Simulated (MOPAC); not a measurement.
Input file for MOPAC: PM6 on C2H4O (SMILES CC=O), a point of a torsion scan.

```
PM6 1SCF PRECISE CHARGE=0 THREADS=1
C2H4O

C     -0.63082685 1    -0.01986105 1    -0.13925658 1
C      0.82900290 1     0.12137292 1     0.15455521 1
O      1.44226121 1     1.14983681 1     0.15582586 1
H     -1.01933708 1     0.88181619 1    -0.60508757 1
H     -1.15324586 1    -0.19434058 1     0.80065065 1
H     -0.80385586 1    -0.88037197 1    -0.78115420 1
H      1.32441831 1    -0.83755685 1     0.40953040 1
```

Output:

```
*******************************************************************************
 **                                                                           **
 **                              MOPAC v23.2.5                                **
 **                                                                           **
 *******************************************************************************
 ** MOPAC's Digital Object Identifier: https://doi.org/10.5281/zenodo.6511958 **
 **                                                                           **
 ** Please cite the open-source release paper for use of this MOPAC version:  **
 ** J. E. Moussa and J. J. P. Stewart (2026)                                  **
 ** MOPAC: An open-source semiempirical molecular orbital program             **
 ** J. Open Source Softw., 11(119), 8025, https://doi.org/10.21105/joss.08025 **
 *******************************************************************************

                              PM6 CALCULATION RESULTS

 *******************************************************************************
 *  PM6        - The PM6 Hamiltonian to be used
 *
 *
 *
 *                 CHARGE ON SYSTEM = 0
 *
 *
 *
 *  PRECISE    - TIGHTER CRITERIA TO BE USED
 *  1SCF       - DO 1 SCF AND THEN STOP
 *  THREADS=1  - MULTI-THREADING NOT USED
 *  T=         - A TIME OF 172800.0 SECONDS REQUESTED
 *  DUMP=N     - RESTART FILE WRITTEN EVERY 7200.0 SECONDS REQUESTED
 *******************************************************************************
PM6 1SCF PRECISE CHARGE=0 THREADS=1
 C2H4O

   ATOM   CHEMICAL          X               Y               Z
  NUMBER   SYMBOL      (ANGSTROMS)     (ANGSTROMS)     (ANGSTROMS)

     1       C         -0.63082685  *  -0.01986105  *  -0.13925658  *
     2       C          0.82900290  *   0.12137292  *   0.15455521  *
     3       O          1.44226121  *   1.14983681  *   0.15582586  *
     4       H         -1.01933708  *   0.88181619  *  -0.60508757  *
     5       H         -1.15324586  *  -0.19434058  *   0.80065065  *
     6       H         -0.80385586  *  -0.88037197  *  -0.78115420  *
     7       H          1.32441831  *  -0.83755685  *   0.40953040  *



          CARTESIAN COORDINATES

    NO.       ATOM           X           Y           Z

     1         C         -0.6308     -0.0199     -0.1393
     2         C          0.8290      0.1214      0.1546
     3         O          1.4423      1.1498      0.1558
     4         H         -1.0193      0.8818     -0.6051
     5         H         -1.1532     -0.1943      0.8007
     6         H         -0.8039     -0.8804     -0.7812
     7         H          1.3244     -0.8376      0.4095

 General Reference for PM6:
 "Optimization of Parameters for Semiempirical Methods V: Modification of NDDO Approximations
 and Application to 70 Elements", J. J. P. Stewart, J. Mol. Mod., 13, 1173-1213 (2007)
 URL: https://link.springer.com/article/10.1007/s00894-007-0233-4

           Empirical Formula: C2 H4 O  =     7 atoms



      MOLECULAR POINT GROUP   :   C1


      RHF CALCULATION, NO. OF DOUBLY OCCUPIED LEVELS = 9


 -------------------------------------------------------------------------------
 PM6 1SCF PRECISE CHARGE=0 THREADS=1
 C2H4O



     1SCF WAS SPECIFIED, SO BFGS WAS NOT USED
     SCF FIELD WAS ACHIEVED


                              PM6 CALCULATION
                                                       MOPAC v23.2.5 Linux




          FINAL HEAT OF FORMATION =        -37.40664 KCAL/MOL =    -156.50937 KJ/MOL


          COSMO AREA              =         81.58 SQUARE ANGSTROMS
          COSMO VOLUME            =         63.17 CUBIC ANGSTROMS

          IONIZATION POTENTIAL    =         10.244536 EV
          HOMO LUMO ENERGIES (EV) =        -10.245  0.443
          NO. OF FILLED LEVELS    =          9
          MOLECULAR WEIGHT        =         44.0530         POINT GROUP:  C1

          MOLECULAR DIMENSIONS (Angstroms)

            Atom       Atom       Distance
            H     6    O     3     3.16934
            H     7    H     4     2.95635
            H     6    H     5     1.59824


          SCF CALCULATIONS        =          1





   ATOM   CHEMICAL          X               Y               Z
  NUMBER   SYMBOL      (ANGSTROMS)     (ANGSTROMS)     (ANGSTROMS)

     1       C         -0.63082685  *  -0.01986105  *  -0.13925658  *
     2       C          0.82900290  *   0.12137292  *   0.15455521  *
     3       O          1.44226121  *   1.14983681  *   0.15582586  *
     4       H         -1.01933708  *   0.88181619  *  -0.60508757  *
     5       H         -1.15324586  *  -0.19434058  *   0.80065065  *
     6       H         -0.80385586  *  -0.88037197  *  -0.78115420  *
     7       H          1.32441831  *  -0.83755685  *   0.40953040  *

                             CARTESIAN COORDINATES

   1    C       -0.630826850    -0.019861050    -0.139256580
   2    C        0.829002900     0.121372920     0.154555210
   3    O        1.442261210     1.149836810     0.155825860
   4    H       -1.019337080     0.881816190    -0.605087570
   5    H       -1.153245860    -0.194340580     0.800650650
   6    H       -0.803855860    -0.880371970    -0.781154200
   7    H        1.324418310    -0.837556850     0.409530400


           Empirical Formula: C2 H4 O  =     7 atoms



      MOLECULAR POINT GROUP   :   C1


                  EIGENVALUES
 -32.18471 -27.13844 -21.24117 -16.85917 -15.83073 -15.00900 -13.68806 -13.55016
 -10.24454   0.44287   3.19050   4.43647   4.60516   5.05722   5.38333   6.22776


              NET ATOMIC CHARGES AND DIPOLE CONTRIBUTIONS

  ATOM NO.   TYPE          CHARGE      No. of ELECS.   s-Pop       p-Pop
    1          C          -0.640651        4.6407     1.10179     3.53886
    2          C           0.440068        3.5599     1.12082     2.43912
    3          O          -0.458301        6.4583     1.84412     4.61418
    4          H           0.197855        0.8021     0.80214
    5          H           0.192487        0.8075     0.80751
    6          H           0.185599        0.8144     0.81440
    7          H           0.082943        0.9171     0.91706
 DIPOLE           X         Y         Z       TOTAL
 POINT-CHG.    -1.705    -2.674     0.044     3.172
 HYBRID        -0.125     0.151    -0.025     0.197
 SUM           -1.830    -2.523     0.019     3.117


          ATOMIC ORBITAL ELECTRON POPULATIONS

     Atom    s        px        py        pz
    1  C   1.10179   1.12544   1.21290   1.20051
    2  C   1.12082   0.87604   0.90919   0.65388
    3  O   1.84412   1.70344   1.47352   1.43722
    4  H   0.80214
    5  H   0.80751
    6  H   0.81440
    7  H   0.91706

 **********************
 *                    *
 * JOB ENDED NORMALLY *
 *                    *
 **********************




 == MOPAC DONE ==
```

The run finished.

Cost: roughly 0.020 core-seconds.
